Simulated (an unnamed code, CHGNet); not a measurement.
For 1T (CdI2-type) ZrS₂, the machine-learned potential CHGNet 0.3.0 (trained on PBE and PBE+U data) gives:

```
Quantity               Value
-------------------  -------
lattice parameter a  3.672 Å
lattice parameter c  6.773 Å
```

Task: What does PBE0 (unnamed code, PAW) give for the same quantities?

Result: 
- lattice constant a: 3.677 Å (goes up by 0.1 %)
- lattice parameter c: 6.575 Å (shrinks by 2.9 %)

For comparison: lattice constant a 3.662 Å (measured, temperature not stated, no zero-point or thermal correction; as tabulated in Björkman (2014), arXiv:1406.2436); lattice parameter c 5.805 Å (measured, temperature not stated, zero-point anharmonic expansion removed (computed with revB86b-DF2); no thermal correction; as tabulated in Björkman (2014), arXiv:1406.2436).

Changes are worked out from the printed values.

Unless a cell is named, each level is at its own relaxed cell (CHGNet 0.3.0 26.37, PBE0 25.67 Å³/atom).

Caveats: the cell comes from a level without a dispersion term, which matters for the spacing of layers, chains or molecules (PBE0). The unnamed code's density-functional and Hartree–Fock values are scalar-relativistic unless marked +SOC, with PAW data made under PBE.
